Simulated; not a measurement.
**Body-centred tetragonal In, bulk modulus B0**

Reference value: 44.7 GPa (measured, copied from a table, unchecked, extrapolated to 0 K and zero-point effects removed; as tabulated in Lejaeghere et al. (2013), arXiv:1204.2733).

| level (code) | value (GPa) | cell (Å³/atom) | error (%) |
|---|---|---|---|
| LDA | 49.8 | 24.60 | +11.4 |
| BLYP | 23.2 | 31.02 | -48 |
| PBE | 35.5 | 27.47 | -21 |
| PBE+SOC | 35.7 | 27.42 | -20 |
| PBEsol+SOC | 45.1 | 25.51 | +0.9 |
| RPBE | 29.9 | 28.76 | -33 |
| PBE-D3(BJ) | 41.7 | 26.06 | -6.7 |
| PBEsol-D3(BJ) | 52.8 | 24.27 | +18.1 |
| rVV10 | 33.6 | 28.11 | -25 |
| r²SCAN | 42.3 | 26.26 | -5.4 |
| r²SCAN+SOC | 42.4 | 26.23 | -5.1 |
| r²SCAN-D4 | 44.5 | 25.86 | -0.4 |

Nearest, and too close to rank with a margin of 5.0 % (twice that across the reference) picked here for doubts on the reference and the settings: r²SCAN-D4 (-0.4 %), PBEsol+SOC (+0.9 %), r²SCAN+SOC (-5.1 %), r²SCAN (-5.4 %). BLYP (-48 %) misses by most. Within 10 %: PBEsol+SOC, PBE-D3(BJ), r²SCAN, r²SCAN+SOC, r²SCAN-D4.

BLYP, RPBE: the cell is over a tenth larger than the published one, though still body-centred tetragonal. Each level is taken at its own relaxed cell. Cutoffs differ between the levels. The program's density-functional and Hartree–Fock values are scalar-relativistic unless marked +SOC, with PAW data made under PBE.

Differences are worked out from the printed values.

The program is a code for electronic structure.
